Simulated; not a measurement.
## Computed properties of Cu$_{3}$Au

Cu3Au:
```yaml
crystal:
  lattice:
    - [3.73550, 0.00000, 0.00000]
    - [0.00000, 3.73550, 0.00000]
    - [0.00000, 0.00000, 3.73550]
  atoms:
    - { symbol: Cu, position: [0.00000, 0.50000, 0.50000] }
    - { symbol: Cu, position: [0.50000, 0.00000, 0.50000] }
    - { symbol: Cu, position: [0.50000, 0.50000, 0.00000] }
    - { symbol: Au, position: [0.00000, 0.00000, 0.00000] }
```

Space group Pm-3m (No. 221), Cu3Au type; conventional cell a = b = c = 3.736 Å, α = β = γ = 90.00°.

Method: r²SCAN in a plane-wave PAW code. Geometry: relaxed at this level of theory. Other levels are named where they apply.

**Cell and energy**

```
Property                                                             Result
-----------------------------------------------------  --------------------
Volume per atom                                                    13.03 Å³
Density                                                         12.35 g/cm³
Formation energy from the elements (no fitted shifts)  -4.1 kJ/mol of atoms
```

**Electronic structure**

```
Item                                                                        Result
------------------------------------  --------------------------------------------
Electronic character                                             metallic (no gap)
Density of states at the Fermi level  0.26 states/eV per atom (mean over ±0.08 eV)
Gap with spin–orbit coupling                                       none (metallic)
```

**Mechanics**

```
Item                                                                          Result
--------------------------------------------  --------------------------------------
Bulk modulus (Birch–Murnaghan fit)                                           161 GPa
Pressure derivative B′                                                           5.3
Elastic constants (relaxed ions, GPa)               C11 = 202, C12 = 142, C44 = 73.3
Mechanical stability                          stable (all eigenvalues of C positive)
Hill bulk and shear moduli                                          162 and 51.2 GPa
Young's modulus                                                              139 GPa
Poisson's ratio                                                                 0.36
Debye temperature from the elastic constants                                   290 K
```

**Phonons**

```
Quantity                                        Value
-----------------------------  ----------------------
Highest zone-centre frequency               216 cm^-1
Zone-centre stability          no imaginary mode at Γ
```

**Charges**

```
Item                          Value
-------------  --------------------
Bader charges  Cu +0.20, Au -0.59 e
```

Measured values beside these (the calculation is for a static lattice, so differences also hold thermal and zero-point effects unless the basis says static lattice):

| quantity | measured | r²SCAN | basis and source |
|---|---|---|---|
| a (Å) | 3.750 | 3.736 | temperature not stated; as given in Niraj K. Nepal, Santosh Adhikari, Jefferson E. Bates et al., Physical review. B. (2019), arXiv:1905.09348 |
| ΔH_f (eV/atom) | -0.07 | -0.04 | room temperature; 320 K; as given in Niraj K. Nepal, Santosh Adhikari, Jefferson E. Bates et al., Physical review. B. (2019), arXiv:1905.09348 |

Symmetry was held in the r²SCAN relaxation. The run is not spin-polarised. As this level gives no gap, shear constants depend on the k-mesh and smearing (Fermi–Dirac, 0.1 eV here). As this level gives no gap, phonon frequencies hold no LO–TO term and depend on the k-mesh and smearing (Fermi–Dirac, 0.1 eV here). The references are the lowest solids computed at this level, not always the standard phases. Spin–orbit coupling is left out wherever it is not named.

Potentials: the earlier of the program's two PAW sets. The files were generated under PBE; for other functionals the program regenerates the frozen cores, and for LDA and PBEsol the local potential too.
